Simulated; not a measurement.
# CH4S (triplet): correlated methods under varied settings at distance C1–H5 along a hydrogen transfer = 1.141 Å, part 2 of 2

Gaussian basis; the settings change from run to run.

## (8) CCSD on ROHF/cc-pVDZ

The input, in.yaml:

```yaml
crystal:
  periodic: [false, false, false]
  atoms:
    - {symbol: C, position_ang: [-1.887353, 0.000000, 0.000000]}
    - {symbol: H, position_ang: [-2.250558, 1.027301, 0.000000]}
    - {symbol: H, position_ang: [-2.250558, -0.513650, 0.889668]}
    - {symbol: H, position_ang: [-2.250558, -0.513650, -0.889669]}
    - {symbol: H, position_ang: [-0.746353, 0.000000, 0.000000]}
    - {symbol: S, position_ang: [0.942647, 0.000000, 0.000000]}
basis:
  gaussian: {orbitals: cc-pVDZ, point_charges: [{charge: -0.50, position_ang: [3.800, -0.625, 0.020]}]}
magnetization: {spin_polarized: false, initial_magnetization: 2}
correlation: {method: ccsd, electrons: valence}
output: {forces: true}
```

Command:

```bash
$ dft run in.yaml --threads 1 --pin off --events-out ev --progress --plain --max-ram 2393MiB
```

The log of the run:

```text
Functional definition: HF
  name "HF"
  cite "Fock, Z. Phys. 61, 126 (1930) doi:10.1007/BF01340294"
  parent pbe
  exchange = exact_x
  correlation = 0
496 factors; integrals over basis functions are off by at most 1.4e-3 eV
mean field evaluation 1: about -11907.7836 eV, gradient 1.8e1 eV
mean field evaluation 2: about -11907.8180 eV, gradient 1.8e1 eV
mean field evaluation 4: about -11909.0920 eV, gradient 2.5e0 eV
mean field evaluation 8: about -11909.1343 eV, gradient 1.4e-1 eV
mean field evaluation 16: about -11909.1346 eV, gradient 9.2e-6 eV
mean field evaluation 32: about -11909.1346 eV, gradient 3.8e-3 eV
mean field evaluation 64: about -11909.1335 eV, gradient 4.1e-1 eV
mean field evaluation 96: about -11909.1255 eV, gradient 3.9e-3 eV
mean field evaluation 128: about -11909.1255 eV, gradient 1.3e-2 eV
mean field evaluation 160: about -11908.2007 eV, gradient 7.1e-3 eV
mean field evaluation 192: about -11909.1255 eV, gradient 5.8e-3 eV
mean field evaluation 224: about -11908.2007 eV, gradient 1.5e-3 eV
mean field -11909.13459290 eV, -437.6526239877 hartree, gradient 4.8e-9 eV, S^2 2.000000; 12 other end points of the search recorded, 0 dependent functions left out
mean field evaluation 256: about -11909.2935 eV, gradient 7.4e-2 eV
mean field evaluation 288: about -11909.0485 eV, gradient 5.6e0 eV
mean field evaluation 320: about -11909.2914 eV, gradient 1.4e-2 eV
determinant -11909.13459290 eV, -437.6526239877 hartree, with singles and doubles -11917.39657991 eV, -437.9562464103 hartree
determinant -11909.12547915 eV, -437.6522890635 hartree, with singles and doubles -11917.38773227 eV, -437.9559212654 hartree
determinant -11908.20073270 eV, -437.6183052585 hartree, with singles and doubles -11916.44259833 eV, -437.9211882339 hartree
determinant -11909.13459290 eV, -437.6526239877 hartree, with singles and doubles -11917.39640621 eV, -437.9562400267 hartree
determinant -11909.12547915 eV, -437.6522890635 hartree, with singles and doubles -11917.38756833 eV, -437.9559152409 hartree
6 core orbitals not correlated: weight in the atoms' cores, before any rotation towards them, 1.000 or more for the frozen orbitals, at most 0.000 for the correlated occupied ones
reference -11909.13459290 eV, -437.6526239877 hartree; 8, 6 occupied and 38, 40 virtual orbitals, 496 factors
second order -7.08814763 eV of doubles, -0.09616136 eV of singles
cycle   1  -8.26181927 eV  change   -6.0e-6 eV  update   1.5e-6
cycle   2  -8.26182251 eV  change   -3.2e-6 eV  update   7.2e-7
cycle   3  -8.26182296 eV  change   -4.5e-7 eV  update   2.6e-7
cycle   4  -8.26182274 eV  change    2.2e-7 eV  update   9.5e-8
cycle   5  -8.26182277 eV  change   -3.4e-8 eV  update   4.8e-8
cycle   6  -8.26182279 eV  change   -1.5e-8 eV  update   3.4e-8
cycle   7  -8.26182280 eV  change   -1.3e-8 eV  update   2.7e-8
cycle   8  -8.26182280 eV  change  -4.3e-10 eV  update   2.3e-8
cycle   9  -8.26182281 eV  change   -4.5e-9 eV  update   2.1e-8
cycle   1  -8.26182275 eV  update   7.9e-8
cycle   2  -8.26182274 eV  change    9.4e-9 eV  update   2.6e-8
cycle   3  -8.26182273 eV  change    6.2e-9 eV  update   1.5e-8
cycle   4  -8.26182273 eV  change    3.7e-9 eV  update   1.2e-8
cycle   5  -8.26182272 eV  change    2.8e-9 eV  update   9.8e-9
cycle   6  -8.26182273 eV  change   -1.5e-9 eV  update   5.1e-9
cycle   7  -8.26182273 eV  change   -1.9e-9 eV  update   2.3e-9
the calculation of the forces begins
Total energy: -11917.39641563 eV, -437.9562403729 hartree
Atom 0 at    -1.887353     0.000000     0.000000 Å, force    -0.099922    -0.053702    -0.002763 eV/Å
Atom 1 at    -2.250558     1.027301     0.000000 Å, force    -0.072180     0.505389     0.001191 eV/Å
Atom 2 at    -2.250558    -0.513650     0.889668 Å, force    -0.074972    -0.231551     0.432996 eV/Å
Atom 3 at    -2.250558    -0.513650    -0.889669 Å, force    -0.075257    -0.232194    -0.431721 eV/Å
Atom 4 at    -0.746353     0.000000     0.000000 Å, force    -2.038492     0.003518    -0.000001 eV/Å
Atom 5 at     0.942647     0.000000     0.000000 Å, force     2.462719    -0.010233     0.000904 eV/Å
Dipole moment:     0.023650    -0.017582     0.000565 e Å
```

Run time: 14 s. Hardware: 1 thread of Arm Neoverse V1, shared host.

From the report: correlation -8.2618 eV; T1 0.014; largest double amplitude 0.04.

## (9) BCCD/def2-mTZVP

in.yaml: that of step 8 with these lines changed.

```diff
@@ -10,5 +10,6 @@
 basis:
-  gaussian: {orbitals: cc-pVDZ, point_charges: [{charge: -0.50, position_ang: [3.800, -0.625, 0.020]}]}
-magnetization: {spin_polarized: false, initial_magnetization: 2}
-correlation: {method: ccsd, electrons: valence}
-output: {forces: true}
+  gaussian: {orbitals: def2-mTZVP}
+magnetization: {spin_polarized: true, initial_magnetization: 2}
+hamiltonian: {xc: {name: PBE0}}
+correlation: {method: bccd, electrons: valence, diis_vectors: 1}
+scf: {omitted_lower_state_checks: [cluster_reference]}
```

Launched as before.

The log of the run:

```text
Functional definition: PBE0
  name "PBE0"
  cite "Adamo & Barone, J. Chem. Phys. 110, 6158 (1999) doi:10.1063/1.478522"
  cite "Perdew, Burke & Ernzerhof, Phys. Rev. Lett. 77, 3865 (1996) doi:10.1103/PhysRevLett.77.3865"
  parent pbe
  parameter a = 0.25
  parameter kappa = 0.804
  parameter beta = 0.06672455060314922
  exchange = (1 - a)*pbe_x(kappa = kappa, mu = beta*pi^2/3) + a*exact_x
  correlation = pbe_c(beta = beta)
these checks for a lower state are left out or cut short: cluster_reference
513 factors; integrals over basis functions are off by at most 1.1e-3 eV
mean field evaluation 1: about -11922.7326 eV, gradient 3.7e1 eV
mean field evaluation 2: about -11922.7305 eV, gradient 3.7e1 eV
mean field evaluation 4: about -11928.3502 eV, gradient 1.0e1 eV
mean field evaluation 8: about -11929.0817 eV, gradient 3.2e-1 eV
mean field evaluation 16: about -11929.9248 eV, gradient 3.7e0 eV
mean field evaluation 32: about -11930.0362 eV, gradient 1.7e-1 eV
mean field evaluation 64: about -11930.0364 eV, gradient 2.4e-10 eV
mean field evaluation 96: about -11930.0364 eV, gradient 5.4e-6 eV
mean field evaluation 128: about -11930.0364 eV, gradient 4.7e-2 eV
mean field evaluation 160: about -11908.9188 eV, gradient 2.5e1 eV
mean field -11930.03644557 eV, -438.4207529057 hartree, gradient 2.4e-10 eV, S^2 2.005201; 7 other end points of the search recorded, 0 dependent functions left out
6 core orbitals not correlated: weight in the atoms' cores, before any rotation towards them, 1.000 or more for the frozen orbitals, at most 0.000 for the correlated occupied ones
reference -11909.14308430 eV, -437.6529360411 hartree; 8, 6 occupied and 39, 41 virtual orbitals, 513 factors
second order -6.75696777 eV of doubles, -0.17603155 eV of singles
cycle   1  -7.47790723 eV  change   -5.5e-1 eV  update   6.3e-2
cycle   2  -7.70007203 eV  change   -2.2e-1 eV  update   2.0e-2
cycle   3  -7.73529771 eV  change   -3.5e-2 eV  update   8.0e-3
cycle   4  -7.75267425 eV  change   -1.7e-2 eV  update   3.4e-3
cycle   5  -7.75334899 eV  change   -6.7e-4 eV  update   1.8e-3
cycle   6  -7.75554144 eV  change   -2.2e-3 eV  update   9.8e-4
cycle   7  -7.75538634 eV  change    1.6e-4 eV  update   5.9e-4
cycle   8  -7.75574153 eV  change   -3.6e-4 eV  update   2.8e-4
cycle   9  -7.75558398 eV  change    1.6e-4 eV  update   1.7e-4
cycle  10  -7.75564709 eV  change   -6.3e-5 eV  update   9.3e-5
cycle  11  -7.75559834 eV  change    4.9e-5 eV  update   5.9e-5
cycle  12  -7.75562181 eV  change   -2.3e-5 eV  update   2.9e-5
cycle  13  -7.75560732 eV  change    1.4e-5 eV  update   1.8e-5
cycle  14  -7.75561381 eV  change   -6.5e-6 eV  update   9.3e-6
Total energy: -11916.89869812 eV, -437.9379495918 hartree
Checks for a lower state left out: cluster_reference
```

Wall time 64 s (1 thread of Arm Neoverse V1, shared host).

From the report: ⟨S²⟩ of the determinant 2.005 (pure triplet: 2.00); correlation -7.7556 eV; largest double amplitude 0.04.

## (10) All runs side by side

Where basis and cores are those of an earlier UCCSDT(Q)/cc-pVDZ run (-11917.5595 eV), and the state is the same kind, the miss against it is given.

| level | correlated | functions | energy (eV) | from UCCSDT(Q) (meV) | time |
| --- | --- | --- | --- | --- | --- |
| NEVPT4(SD)(4,7)/STO-3G | valence | 18 | -11779.8190 |  | 1.2 s |
| CCSD(T) on ROHF/6-31G | all | 30 | -11912.1902 |  | 1.1 s |
| CISDTQ/STO-3G | outside noble gas | 18 | -11779.9633 |  | 1 s |
| HF/cc-pVDZ |  | 52 | -11909.2543 | 8305.2 | 1.8 s |
| CCSD(T)/6-31G (beside a point charge, on PBE0 orbitals) | outside noble gas | 30 | -11912.1198 |  | 9.5 s |
| BCCD on UHF/cc-pVDZ | outside noble gas | 52 | -11917.3526 | 206.9 | 5.5 s |
| CCSD on ROHF/cc-pVDZ (beside a point charge) | valence | 52 | -11917.3964 |  | 14 s |
| BCCD/def2-mTZVP (on PBE0 orbitals) | valence | 53 | -11916.8987 |  | 64 s |

## (11) Outcome

What follows sums up all 2 parts.

```
quantity                                     value
    runs                                         8
quickest                        CISDTQ/STO-3G, 1 s
 slowest  BCCD/def2-mTZVP (on PBE0 orbitals), 64 s
```

Total energies in different bases, with other cores or another treatment of relativity can't be set against each other. BCCD/def2-mTZVP (on PBE0 orbitals) took 63 times as long as CISDTQ/STO-3G; the jobs differ in more than the method. Hartree-Fock, CASSCF and CASCI lack dynamic correlation by design.
